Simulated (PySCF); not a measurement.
# CN− (cyanide) at B2PLYP/STO-3G

What is the vertical ionisation energy of CN− (cyanide) at B2PLYP/STO-3G? 

Program for the calculation: PySCF 2.14.0.

23 further runs of the same task are left out: 13 that didn't finish, 10 set aside as unsound or not needed.

## 1. The structure to begin with

CN−: 2 atoms, total charge -1, spin state singlet. As SMILES, `[C-]#N`. Geometry: relaxed at PBE0-D4/def2-TZVPD.

Bond lengths: C1–N2 1.170 Å.

## 2. A single-point energy at B2PLYP/STO-3G

File calc.py:

```python
# [C-]#N
from pyscf import gto, dft, mp

mol = gto.M(
    atom='C 0.499700 -0.161700 0.257300; N -0.499700 0.161700 -0.257300',
    verbose=4,
    spin=0,
    max_memory=1860,
    basis='sto-3g',
    charge=-1,
)

mf = dft.RKS(mol)
mf.xc = '0.53*HF + 0.47*B88, 0.73*LYP'
mf.conv_tol = 1e-10
mf.grids.level = 5
mf.kernel()
if not mf.converged:
    mf = mf.newton().run(mf.mo_coeff, mf.mo_occ)

pt = mp.MP2(mf, frozen=2).run()
energy = mf.e_tot + 0.27 * pt.e_corr
print('PT2 part  %.8f' % (0.27 * pt.e_corr))
print('Final energy', energy)
```

Run with:

```console
OMP_NUM_THREADS=1 python calc.py
```

Log:

```text
PySCF version 2.14.0

[INPUT] num. atoms = 2
[INPUT] num. electrons = 14
[INPUT] charge = -1
[INPUT] spin (= nelec alpha-beta = 2S) = 0
[INPUT] symmetry False subgroup None
[INPUT] Mole.unit = angstrom
[INPUT] Symbol           X                Y                Z      unit          X                Y                Z       unit  Magmom
[INPUT]  1 C      0.499700000000  -0.161700000000   0.257300000000 AA    0.944296144445  -0.305568714342   0.486226531851 Bohr   0.0
[INPUT]  2 N     -0.499700000000   0.161700000000  -0.257300000000 AA   -0.944296144445   0.305568714342  -0.486226531851 Bohr   0.0

nuclear repulsion = 19.0009562908665
number of shells = 6
number of NR pGTOs = 30
number of NR cGTOs = 10
basis = sto-3g
ecp = {}

******** <class 'pyscf.dft.rks.RKS'> ********
method = RKS
initial guess = minao
damping factor = 0
level_shift factor = 0
DIIS = <class 'pyscf.scf.diis.CDIIS'>
diis_start_cycle = 1
diis_space = 8
diis_damp = 0
SCF conv_tol = 1e-10
SCF conv_tol_grad = None
SCF max_cycles = 50
direct_scf = True
direct_scf_tol = 1e-13
XC library pyscf.dft.libxc version 7.0.0
    S. Lehtola, C. Steigemann, M. J.T. Oliveira, and M. A.L. Marques.,  SoftwareX 7, 1–5 (2018)
XC functionals = 0.53*HF + 0.47*B88, 0.73*LYP
    A. D. Becke.,  Phys. Rev. A 38, 3098 (1988)
    C. Lee, W. Yang, and R. G. Parr.,  Phys. Rev. B 37, 785 (1988)
    B. Miehlich, A. Savin, H. Stoll, and H. Preuss.,  Chem. Phys. Lett. 157, 200 (1989)
radial grids:
    Treutler-Ahlrichs [JCP 102, 346 (1995); DOI:10.1063/1.469408] (M4) radial grids

becke partition: Becke, JCP 88, 2547 (1988); DOI:10.1063/1.454033
pruning grids: <function nwchem_prune>
grids dens level: 5
symmetrized grids: False
atomic radii adjust function: <function treutler_atomic_radii_adjust>
small_rho_cutoff = 0
Set gradient conv threshold to 1e-05
Initial guess from minao.
tot grids = 85096
init E= -91.4748709458491
  HOMO = -0.22610071306062  LUMO = 0.144901099098051  gap/eV = 10.09547
cycle= 1 E= -91.2665686315085  delta_E= 0.208  |g|= 0.306  |ddm|= 2.26
  HOMO = 0.160457759719057  LUMO = 0.688815636813506  gap/eV = 14.37735
cycle= 2 E= -91.2274155066937  delta_E= 0.0392  |g|= 0.506  |ddm|= 0.744
  HOMO = 0.148555172385402  LUMO = 0.684569843049201  gap/eV = 14.58570
cycle= 3 E= -91.2927852271641  delta_E= -0.0654  |g|= 0.0108  |ddm|= 0.447
  HOMO = 0.147885514138677  LUMO = 0.684994233274971  gap/eV = 14.61547
cycle= 4 E= -91.2928136714641  delta_E= -2.84e-05  |g|= 0.00116  |ddm|= 0.015
  HOMO = 0.147988068060785  LUMO = 0.684869531036268  gap/eV = 14.60929
cycle= 5 E= -91.2928140300715  delta_E= -3.59e-07  |g|= 0.0002  |ddm|= 0.00198
  HOMO = 0.147987772503376  LUMO = 0.684886621156537  gap/eV = 14.60976
cycle= 6 E= -91.2928140397265  delta_E= -9.65e-09  |g|= 3.45e-06  |ddm|= 0.000277
  HOMO = 0.147987762801809  LUMO = 0.684886838885136  gap/eV = 14.60977
cycle= 7 E= -91.2928140397294  delta_E= -2.9e-12  |g|= 5.5e-08  |ddm|= 3.67e-06
  HOMO = 0.147987760617623  LUMO = 0.684886833759429  gap/eV = 14.60977
Extra cycle  E= -91.2928140397293  delta_E= 5.68e-14  |g|= 7.96e-08  |ddm|= 1.25e-07
converged SCF energy = -91.2928140397293

******** <class 'pyscf.mp.mp2.RMP2'> ********
nocc = 5, nmo = 8
frozen orbitals 2
E(RMP2) = -91.4725561416845  E_corr = -0.179742101955157
E(SCS-RMP2) = -91.4684344854745  E_corr = -0.17562044574519
E_corr(same-spin) = -0.0462347037703828
E_corr(oppo-spin) = -0.133507398184774
PT2 part  -0.04853037
Final energy -91.34134440725722
```

It took 1.2 s on 1 thread of Arm Neoverse V1, shared host; peak memory 0.15 GiB.

## 3. Doublet neutral CN

File job.py:

```python
from pyscf import gto, dft, mp

mol = gto.M(
    atom=[
    ('C', (0.499700, -0.161700, 0.257300)),
    ('N', (-0.499700, 0.161700, -0.257300)),
],
    spin=1,
    verbose=3,
    basis='sto-3g',
    max_memory=1860,
)

myscf = dft.UKS(mol, xc='0.53*HF + 0.47*B88, 0.73*LYP')
myscf.grids.level = 5
myscf.conv_tol = 1e-10
myscf.kernel()
if not myscf.converged:
    myscf = myscf.newton().run(myscf.mo_coeff, myscf.mo_occ)

pt = mp.MP2(myscf, frozen=2).run()
e_final = myscf.e_tot + 0.27 * pt.e_corr
print('PT2 part  %.8f' % (0.27 * pt.e_corr))
print('Final energy', e_final)
```

Run with:

```console
OMP_NUM_THREADS=1 python job.py
```

Log:

```text
converged SCF energy = -91.3353270140233  <S^2> = 0.79288489  2S+1 = 2.0424347
E(UMP2) = -91.5532520062809  E_corr = -0.217924992257607
E(SCS-UMP2) = -91.5469339632664  E_corr = -0.211606949243041
PT2 part  -0.05883975
Final energy -91.3941667619329
```

It took 2.1 s on 1 thread of Arm Neoverse V1, shared host; peak memory 0.15 GiB.

## 4. Summary of results

Level: B2PLYP/STO-3G, 2 core orbitals frozen.

| quantity | value |
| --- | --- |
| singlet CN−: total energy | -91.34134 Eh |
| singlet CN−: HOMO energy (SCF part's orbitals) | 4.03 eV |
| singlet CN−: LUMO energy (SCF part's orbitals) | 18.64 eV |
| singlet CN−: HOMO–LUMO gap (to an unbound level, set by the basis) | 14.61 eV |
| doublet neutral CN: total energy | -91.39417 Eh |
| doublet neutral CN: dipole moment (SCF part) | 1.45 D |
| doublet neutral CN: HOMO energy (SCF part's orbitals) (highest over α and β) | -10.13 eV |
| doublet neutral CN: LUMO energy (SCF part's orbitals) (lowest over α and β) | -1.52 eV |
| doublet neutral CN: ⟨S²⟩ | 0.793 |
| vertical detachment energy (to the doublet neutral) | -1.437 eV |

What this shows: The species is unbound against losing an electron at this level, by 1.44 eV (−33 kcal/mol); missing correlation or diffuse functions can give that sign where the real anion is bound. In a minimal basis such a difference can be off by several eV, whatever the method. The HOMO (singlet CN−) lies at positive energy, 4.03 eV; only total energies tell whether the electron is bound.
